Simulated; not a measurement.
# NH₄+ with CH₃NO: structure and interaction energy, part 2 of 4

Gaussian basis.

### Step 8. wB97X-V/def2-TZVPPD

The inputs:

ab/in.yaml

```yaml
crystal:
  periodic: [false, false, false]
  atoms:
    - {symbol: N, position_ang: [0.141815, 0.042466, -2.253622]}
    - {symbol: H, position_ang: [-0.001684, 0.989757, -2.599229]}
    - {symbol: H, position_ang: [1.071131, -0.270496, -2.527075]}
    - {symbol: H, position_ang: [-0.548942, -0.568975, -2.686319]}
    - {symbol: H, position_ang: [0.011349, 0.013198, -1.152392]}
    - {symbol: N, position_ang: [-0.415267, -0.077845, 2.473636]}
    - {symbol: C, position_ang: [0.187828, 0.008708, 1.305252]}
    - {symbol: O, position_ang: [-0.412293, -0.056473, 0.227909]}
    - {symbol: H, position_ang: [-1.415836, -0.203580, 2.519366]}
    - {symbol: H, position_ang: [0.105852, -0.021041, 3.332822]}
    - {symbol: H, position_ang: [1.275946, 0.144281, 1.359750]}
basis:
  gaussian: {orbitals: "def2-TZVPPD.json"}
total_charge: 1
hamiltonian: {xc: {name: wB97X-V}}
```

a/in.yaml

```yaml
crystal:
  periodic: [false, false, false]
  atoms:
    - {symbol: N, position_ang: [0.141815, 0.042466, -2.253622]}
    - {symbol: H, position_ang: [-0.001684, 0.989757, -2.599229]}
    - {symbol: H, position_ang: [1.071131, -0.270496, -2.527075]}
    - {symbol: H, position_ang: [-0.548942, -0.568975, -2.686319]}
    - {symbol: H, position_ang: [0.011349, 0.013198, -1.152392]}
basis:
  gaussian:
    orbitals: "def2-TZVPPD.json"
    ghost_atoms:
      - {symbol: N, position_ang: [-0.415267, -0.077845, 2.473636]}
      - {symbol: C, position_ang: [0.187828, 0.008708, 1.305252]}
      - {symbol: O, position_ang: [-0.412293, -0.056473, 0.227909]}
      - {symbol: H, position_ang: [-1.415836, -0.203580, 2.519366]}
      - {symbol: H, position_ang: [0.105852, -0.021041, 3.332822]}
      - {symbol: H, position_ang: [1.275946, 0.144281, 1.359750]}
total_charge: 1
hamiltonian: {xc: {name: wB97X-V}}
```

b/in.yaml

```yaml
crystal:
  periodic: [false, false, false]
  atoms:
    - {symbol: N, position_ang: [-0.415267, -0.077845, 2.473636]}
    - {symbol: C, position_ang: [0.187828, 0.008708, 1.305252]}
    - {symbol: O, position_ang: [-0.412293, -0.056473, 0.227909]}
    - {symbol: H, position_ang: [-1.415836, -0.203580, 2.519366]}
    - {symbol: H, position_ang: [0.105852, -0.021041, 3.332822]}
    - {symbol: H, position_ang: [1.275946, 0.144281, 1.359750]}
basis:
  gaussian:
    orbitals: "def2-TZVPPD.json"
    ghost_atoms:
      - {symbol: N, position_ang: [0.141815, 0.042466, -2.253622]}
      - {symbol: H, position_ang: [-0.001684, 0.989757, -2.599229]}
      - {symbol: H, position_ang: [1.071131, -0.270496, -2.527075]}
      - {symbol: H, position_ang: [-0.548942, -0.568975, -2.686319]}
      - {symbol: H, position_ang: [0.011349, 0.013198, -1.152392]}
hamiltonian: {xc: {name: wB97X-V}}
```

Each run has its own folder and the same command.

Run with:

```
> dft run in.yaml --threads 4 --pin off --events-out ev --progress --plain --max-ram 9574MiB
```

Output in ab, cut to the lines that bear on the results:

```text
Functional definition: wB97X-V
  name "wB97X-V"
  cite "Mardirossian & Head-Gordon, Phys. Chem. Chem. Phys. 16, 9904 (2014) doi:10.1039/C3CP54374A"
  cite "Becke, J. Chem. Phys. 107, 8554 (1997) doi:10.1063/1.475007"
  cite "Vydrov & Van Voorhis, J. Chem. Phys. 133, 244103 (2010) doi:10.1063/1.3521275"
[...]
      + integral(e_c_pw_opposite_spin*poly(b97_u_opposite, cos0, cos1)) + vv10(b, c)
1129 factors; their error is unknown
359 factors; integrals over basis functions are off by at most 2.4e-5 eV
[...]
mean field -6173.35832228 eV, -226.8667338912 hartree, gradient 3.7e-5 eV, S^2 0.000000; 0 other end points of the search recorded, 0 dependent functions left out
reference -6173.35832013 eV, -226.8667338123 hartree; 17, 17 occupied and 253, 253 virtual orbitals, 1129 factors
Total energy: -6173.35832013 eV, -226.8667338123 hartree
```

Output in a, cut to the lines that bear on the results:

```text
[... 5 set-up lines as earlier in the session ...]
[...]
      + integral(e_c_pw_opposite_spin*poly(b97_u_opposite, cos0, cos1)) + vv10(b, c)
1086 factors; their error is unknown
354 factors; integrals over basis functions are off by at most 4.1e-5 eV
[...]
mean field -1548.27122634 eV, -56.8979181122 hartree, gradient 2.9e-5 eV, S^2 0.000000; 0 other end points of the search recorded, 0 dependent functions left out
reference -1548.27122529 eV, -56.8979180736 hartree; 5, 5 occupied and 265, 265 virtual orbitals, 1086 factors
Total energy: -1548.27122529 eV, -56.8979180736 hartree
```

Log of b, cut to the lines that bear on the results:

```text
[... 5 set-up lines as earlier in the session ...]
[...]
      + integral(e_c_pw_opposite_spin*poly(b97_u_opposite, cos0, cos1)) + vv10(b, c)
1099 factors; their error is unknown
356 factors; integrals over basis functions are off by at most 2.8e-5 eV
[...]
mean field -4623.52342114 eV, -169.9113517900 hartree, gradient 6.3e-5 eV, S^2 0.000000; 0 other end points of the search recorded, 0 dependent functions left out
reference -4623.52341905 eV, -169.9113517133 hartree; 12, 12 occupied and 258, 258 virtual orbitals, 1099 factors
Total energy: -4623.52341905 eV, -169.9113517133 hartree
```

They took 6.5 s (ab), 4.4 s (a), 5.5 s (b) on 4 threads of Arm Neoverse V1, shared host.

E(ab) − E(a) − E(b) = -1564 meV.

### Step 9. wB97M-V/def2-TZVPPD

The same edit goes into each in.yaml of step 8 (ab, a, b):

```diff
-hamiltonian: {xc: {name: wB97X-V}}
+hamiltonian: {xc: {name: wB97M-V}}
```

Each run has its own folder and the same command.

Run with:

```
> dft run in.yaml --threads 4 --pin off --events-out ev --progress --plain --max-ram 9574MiB
```

Log of ab, cut to the lines that bear on the results:

```text
Functional definition: wB97M-V
  name "wB97M-V"
  cite "Mardirossian & Head-Gordon, J. Chem. Phys. 144, 214110 (2016) doi:10.1063/1.4952647"
[... 2 set-up lines as earlier in the session ...]
  # Of w^i u^j: cxij and so on, Table III.
[...]
  gx(w, u) = 1 - cx + cx01*u + cx10*w
[...]
      + integral(e_c_pw_mod_opposite_spin*gos(b97_w_opposite, b97_u_opposite)) + vv10(b, c)
1129 factors; their error is unknown
359 factors; integrals over basis functions are off by at most 2.4e-5 eV
[...]
mean field -6172.84090384 eV, -226.8477191144 hartree, gradient 1.0e-5 eV, S^2 0.000000; 0 other end points of the search recorded, 0 dependent functions left out
reference -6172.84095856 eV, -226.8477211252 hartree; 17, 17 occupied and 253, 253 virtual orbitals, 1129 factors
Total energy: -6172.84095856 eV, -226.8477211252 hartree
```

Output in a, cut to the lines that bear on the results:

```text
[... 5 set-up lines as earlier in the session ...]
  # Of w^i u^j: cxij and so on, Table III.
[...]
  gx(w, u) = 1 - cx + cx01*u + cx10*w
[...]
      + integral(e_c_pw_mod_opposite_spin*gos(b97_w_opposite, b97_u_opposite)) + vv10(b, c)
1086 factors; their error is unknown
354 factors; integrals over basis functions are off by at most 4.1e-5 eV
[...]
mean field -1547.83012814 eV, -56.8817080522 hartree, gradient 3.3e-5 eV, S^2 0.000000; 0 other end points of the search recorded, 0 dependent functions left out
reference -1547.83015435 eV, -56.8817090153 hartree; 5, 5 occupied and 265, 265 virtual orbitals, 1086 factors
Total energy: -1547.83015435 eV, -56.8817090153 hartree
```

Output in b, cut to the lines that bear on the results:

```text
[... 5 set-up lines as earlier in the session ...]
  # Of w^i u^j: cxij and so on, Table III.
[...]
  gx(w, u) = 1 - cx + cx01*u + cx10*w
[...]
      + integral(e_c_pw_mod_opposite_spin*gos(b97_w_opposite, b97_u_opposite)) + vv10(b, c)
1099 factors; their error is unknown
356 factors; integrals over basis functions are off by at most 2.8e-5 eV
[...]
mean field -4623.45331105 eV, -169.9087752917 hartree, gradient 6.1e-5 eV, S^2 0.000000; 0 other end points of the search recorded, 0 dependent functions left out
reference -4623.45336417 eV, -169.9087772441 hartree; 12, 12 occupied and 258, 258 virtual orbitals, 1099 factors
Total energy: -4623.45336417 eV, -169.9087772441 hartree
```

Times: 8 s (ab), 4.5 s (a), 7 s (b) on 4 threads of Arm Neoverse V1, shared host.

E(ab) − E(a) − E(b) = -1557 meV.

### Step 10. B2PLYP/def2-TZVPPD

Each input of step 9 (ab, a, b) changes in the same lines:

```diff
-hamiltonian: {xc: {name: wB97M-V}}
+hamiltonian: {xc: {name: B2PLYP}}
```

Each run has its own folder and the same command.

Run with:

```
> dft run in.yaml --threads 4 --pin off --events-out ev --progress --plain --max-ram 9574MiB
```

Log of ab, cut to the lines that bear on the results:

```text
Functional definition: B2PLYP
  name "B2PLYP"
  cite "Grimme, J. Chem. Phys. 124, 034108 (2006) doi:10.1063/1.2148954"
[... 2 set-up lines as earlier in the session ...]
[...]
1572 factors; integrals over basis functions are off by at most 1.1e-3 eV
[...]
mean field -6163.34361858 eV, -226.4987003184 hartree, gradient 5.4e-6 eV, S^2 0.000000; 0 other end points of the search recorded, 0 dependent functions left out
4 core orbitals not correlated: weight in the atoms' cores, before any rotation towards them, 1.000 or more for the frozen orbitals, at most 0.000 for the correlated occupied ones
reference -6163.34377883 eV, -226.4987062077 hartree; 13, 13 occupied and 253, 253 virtual orbitals, 1572 factors
second order -27.55492223 eV of doubles, -0.00000000 eV of singles
Total energy: -6170.78360783 eV, -226.7721148806 hartree
```

a printed, cut to the lines that bear on the results:

```text
[... 5 set-up lines as earlier in the session ...]
[...]
1580 factors; integrals over basis functions are off by at most 1.1e-3 eV
[...]
mean field -1545.50193277 eV, -56.7961484506 hartree, gradient 4.0e-6 eV, S^2 0.000000; 0 other end points of the search recorded, 0 dependent functions left out
1 core orbitals not correlated: weight in the atoms' cores, before any rotation towards them, 1.000 or more for the frozen orbitals, at most 0.000 for the correlated occupied ones
reference -1545.50202077 eV, -56.7961516844 hartree; 4, 4 occupied and 265, 265 virtual orbitals, 1580 factors
second order -7.44459842 eV of doubles, -0.00000000 eV of singles
Total energy: -1547.51206234 eV, -56.8700193498 hartree
```

Log of b, cut to the lines that bear on the results:

```text
[... 5 set-up lines as earlier in the session ...]
[...]
1576 factors; integrals over basis functions are off by at most 1.1e-3 eV
[...]
mean field -4616.32004618 eV, -169.6466326428 hartree, gradient 9.3e-6 eV, S^2 0.000000; 0 other end points of the search recorded, 0 dependent functions left out
3 core orbitals not correlated: weight in the atoms' cores, before any rotation towards them, 1.000 or more for the frozen orbitals, at most 0.000 for the correlated occupied ones
reference -4616.32019035 eV, -169.6466379412 hartree; 9, 9 occupied and 258, 258 virtual orbitals, 1576 factors
second order -20.10600535 eV of doubles, -0.00000000 eV of singles
Total energy: -4621.74881180 eV, -169.8461360996 hartree
```

Times: 6 s (ab), 3.8 s (a), 5.5 s (b) on 4 threads of Arm Neoverse V1, shared host; peak memory 0.71 GiB.

E(ab) − E(a) − E(b) = -1523 meV.

### Step 11. BLYP-D4/def2-TZVPPD

The same edit goes into each in.yaml of step 10 (ab, a, b):

```diff
-hamiltonian: {xc: {name: B2PLYP}}
+hamiltonian: {xc: {name: BLYP}, dispersion: d4}
```

Each run has its own folder and the same command.

Run with:

```
> dft run in.yaml --threads 4 --pin off --events-out ev --progress --plain --max-ram 9574MiB
```

ab printed, cut to the lines that bear on the results:

```text
Functional definition: BLYP
  name "BLYP"
[... 2 set-up lines as earlier in the session ...]
[...]
1129 factors; their error is unknown
[...]
mean field -6173.72197526 eV, -226.8800978918 hartree, gradient 7.6e-5 eV, S^2 0.000000; 0 other end points of the search recorded, 0 dependent functions left out
reference -6173.72233860 eV, -226.8801112441 hartree; 17, 17 occupied and 253, 253 virtual orbitals, 1129 factors
Total energy: -6173.95074457 eV, -226.8885050089 hartree
```

a printed, cut to the lines that bear on the results:

```text
[... 4 set-up lines as earlier in the session ...]
[...]
1086 factors; their error is unknown
[...]
mean field -1548.14538421 eV, -56.8932934993 hartree, gradient 4.6e-5 eV, S^2 0.000000; 0 other end points of the search recorded, 0 dependent functions left out
reference -1548.14557221 eV, -56.8933004081 hartree; 5, 5 occupied and 265, 265 virtual orbitals, 1086 factors
Total energy: -1548.17139332 eV, -56.8942493162 hartree
```

b printed, cut to the lines that bear on the results:

```text
[... 4 set-up lines as earlier in the session ...]
[...]
1099 factors; their error is unknown
[...]
mean field -4624.08614431 eV, -169.9320314854 hartree, gradient 6.5e-5 eV, S^2 0.000000; 0 other end points of the search recorded, 0 dependent functions left out
reference -4624.08647123 eV, -169.9320434995 hartree; 12, 12 occupied and 258, 258 virtual orbitals, 1099 factors
Total energy: -4624.22799367 eV, -169.9372443532 hartree
```

They took 2.3 s (ab), 1.4 s (a), 2 s (b) on 4 threads of Arm Neoverse V1, shared host.

E(ab) − E(a) − E(b) = -1551 meV.

### Step 12. revPBE-D4/def2-TZVPPD

The same edit goes into each in.yaml of step 11 (ab, a, b):

```diff
-hamiltonian: {xc: {name: BLYP}, dispersion: d4}
+hamiltonian: {xc: {name: revPBE}, dispersion: d4}
```

The same command starts each run, in its folder.

Run with:

```
> dft run in.yaml --threads 4 --pin off --events-out ev --progress --plain --max-ram 9574MiB
```

ab printed, cut to the lines that bear on the results:

```text
Functional definition: revPBE
  name "revPBE"
  cite "Zhang & Yang, Phys. Rev. Lett. 80, 890 (1998) doi:10.1103/PhysRevLett.80.890"
[... 1 set-up line as earlier in the session ...]
[...]
1129 factors; their error is unknown
[...]
mean field -6173.75054996 eV, -226.8811479924 hartree, gradient 5.5e-6 eV, S^2 0.000000; 0 other end points of the search recorded, 0 dependent functions left out
reference -6173.75060703 eV, -226.8811500898 hartree; 17, 17 occupied and 253, 253 virtual orbitals, 1129 factors
Total energy: -6174.12587917 eV, -226.8949410868 hartree
```

Output in a, cut to the lines that bear on the results:

```text
[... 4 set-up lines as earlier in the session ...]
[...]
1086 factors; their error is unknown
[...]
mean field -1548.43534593 eV, -56.9039493958 hartree, gradient 8.3e-5 eV, S^2 0.000000; 0 other end points of the search recorded, 0 dependent functions left out
reference -1548.43537235 eV, -56.9039503666 hartree; 5, 5 occupied and 265, 265 virtual orbitals, 1086 factors
Total energy: -1548.48654472 eV, -56.9058309165 hartree
```

b printed, cut to the lines that bear on the results:

```text
[... 4 set-up lines as earlier in the session ...]
[...]
1099 factors; their error is unknown
[...]
mean field -4623.85537487 eV, -169.9235508647 hartree, gradient 5.0e-5 eV, S^2 0.000000; 0 other end points of the search recorded, 0 dependent functions left out
reference -4623.85543300 eV, -169.9235530008 hartree; 12, 12 occupied and 258, 258 virtual orbitals, 1099 factors
Total energy: -4624.09831989 eV, -169.9324789297 hartree
```

Wall times: 2.2 s (ab), 1.4 s (a), 1.8 s (b) on 4 threads of Arm Neoverse V1, shared host.

E(ab) − E(a) − E(b) = -1541 meV.

### Step 13. B97M-V/def2-TZVPPD

The same edit goes into each in.yaml of step 12 (ab, a, b):

```diff
-hamiltonian: {xc: {name: revPBE}, dispersion: d4}
+hamiltonian: {xc: {name: B97M-V}}
```

Each run has its own folder and the same command.

Run with:

```
> dft run in.yaml --threads 4 --pin off --events-out ev --progress --plain --max-ram 9574MiB
```

Log of ab, cut to the lines that bear on the results:

```text
Functional definition: B97M-V
  name "B97M-V"
  cite "Mardirossian & Head-Gordon, J. Chem. Phys. 142, 074111 (2015) doi:10.1063/1.4907719"
[... 2 set-up lines as earlier in the session ...]
  # Of w^i u^j: cxij and so on, Table III.
[...]
  gx(w, u) = cx00 + cx01*u + cx02*u^2 + (cx10 + cx11*u)*w
[...]
  gos(w, u) = cos00 + cos01*u + cos03*u^3 + cos10*w + cos32*w^3*u^2
[...]
      + integral(e_c_pw_mod_opposite_spin*gos(b97_w_opposite, b97_u_opposite)) + vv10(b, c)
1129 factors; their error is unknown
[...]
mean field -6174.20275868 eV, -226.8977663567 hartree, gradient 3.5e-5 eV, S^2 0.000000; 0 other end points of the search recorded, 0 dependent functions left out
reference -6174.20282274 eV, -226.8977687106 hartree; 17, 17 occupied and 253, 253 virtual orbitals, 1129 factors
Total energy: -6174.20282274 eV, -226.8977687106 hartree
```

a printed, cut to the lines that bear on the results:

```text
[... 5 set-up lines as earlier in the session ...]
  # Of w^i u^j: cxij and so on, Table III.
[...]
  gx(w, u) = cx00 + cx01*u + cx02*u^2 + (cx10 + cx11*u)*w
[...]
  gos(w, u) = cos00 + cos01*u + cos03*u^3 + cos10*w + cos32*w^3*u^2
[...]
      + integral(e_c_pw_mod_opposite_spin*gos(b97_w_opposite, b97_u_opposite)) + vv10(b, c)
1086 factors; their error is unknown
[...]
mean field -1548.46865027 eV, -56.9051733076 hartree, gradient 6.3e-5 eV, S^2 0.000000; 0 other end points of the search recorded, 0 dependent functions left out
reference -1548.46868018 eV, -56.9051744067 hartree; 5, 5 occupied and 265, 265 virtual orbitals, 1086 factors
Total energy: -1548.46868018 eV, -56.9051744067 hartree
```

Output in b, cut to the lines that bear on the results:

```text
[... 5 set-up lines as earlier in the session ...]
  # Of w^i u^j: cxij and so on, Table III.
[...]
  gx(w, u) = cx00 + cx01*u + cx02*u^2 + (cx10 + cx11*u)*w
[...]
  gos(w, u) = cos00 + cos01*u + cos03*u^3 + cos10*w + cos32*w^3*u^2
[...]
      + integral(e_c_pw_mod_opposite_spin*gos(b97_w_opposite, b97_u_opposite)) + vv10(b, c)
1099 factors; their error is unknown
[...]
mean field -4624.18600217 eV, -169.9357011939 hartree, gradient 2.0e-5 eV, S^2 0.000000; 0 other end points of the search recorded, 0 dependent functions left out
reference -4624.18606763 eV, -169.9357035995 hartree; 12, 12 occupied and 258, 258 virtual orbitals, 1099 factors
Total energy: -4624.18606763 eV, -169.9357035995 hartree
```

Wall times: 8.5 s (ab), 5.5 s (a), 7 s (b) on 4 threads of Arm Neoverse V1, shared host.

Interaction energy, ab − a − b: -1548 meV.

### Step 14. HSE06-D4/def2-TZVPPD

Each input of step 13 (ab, a, b) changes in the same lines:

```diff
-hamiltonian: {xc: {name: B97M-V}}
+hamiltonian: {xc: hse06, dispersion: d4}
```

The same command starts each run, in its folder.

Run with:

```
> dft run in.yaml --threads 4 --pin off --events-out ev --progress --plain --max-ram 9574MiB
```

ab printed, cut to the lines that bear on the results:

```text
Functional definition: HSE06
  name "HSE06"
  cite "Heyd, Scuseria & Ernzerhof, J. Chem. Phys. 118, 8207 (2003) doi:10.1063/1.1564060"
  cite "Krukau, Vydrov, Izmaylov & Scuseria, J. Chem. Phys. 125, 224106 (2006) doi:10.1063/1.2404663"
  cite "Heyd & Scuseria, J. Chem. Phys. 120, 7274 (2004) doi:10.1063/1.1668634"
  cite "Ernzerhof & Perdew, J. Chem. Phys. 109, 3313 (1998) doi:10.1063/1.476928"
[...]
1129 factors; their error is unknown
115 factors; integrals over basis functions are off by at most 1.8e-6 eV
[...]
mean field -6168.20858566 eV, -226.6774845611 hartree, gradient 1.4e-5 eV, S^2 0.000000; 0 other end points of the search recorded, 0 dependent functions left out
reference -6168.20862897 eV, -226.6774861527 hartree; 17, 17 occupied and 253, 253 virtual orbitals, 1129 factors
Total energy: -6168.28678758 eV, -226.6803584285 hartree
```

Output in a, cut to the lines that bear on the results:

```text
[... 6 set-up lines as earlier in the session ...]
[...]
1086 factors; their error is unknown
114 factors; integrals over basis functions are off by at most 3.3e-5 eV
[...]
mean field -1546.92676537 eV, -56.8485100827 hartree, gradient 5.3e-5 eV, S^2 0.000000; 0 other end points of the search recorded, 0 dependent functions left out
reference -1546.92678669 eV, -56.8485108661 hartree; 5, 5 occupied and 265, 265 virtual orbitals, 1086 factors
Total energy: -1546.93450502 eV, -56.8487945098 hartree
```

b printed, cut to the lines that bear on the results:

```text
[... 6 set-up lines as earlier in the session ...]
[...]
1099 factors; their error is unknown
113 factors; integrals over basis functions are off by at most 5.1e-6 eV
[...]
mean field -4619.68685921 eV, -169.7703607399 hartree, gradient 1.1e-5 eV, S^2 0.000000; 0 other end points of the search recorded, 0 dependent functions left out
reference -4619.68690245 eV, -169.7703623287 hartree; 12, 12 occupied and 258, 258 virtual orbitals, 1099 factors
Total energy: -4619.73141470 eV, -169.7719981239 hartree
```

Times: 2.7 s (ab), 1.9 s (a), 2.4 s (b) on 4 threads of Arm Neoverse V1, shared host.

E(ab) − E(a) − E(b) = -1621 meV.

(Part 2 of 4 ends here.)
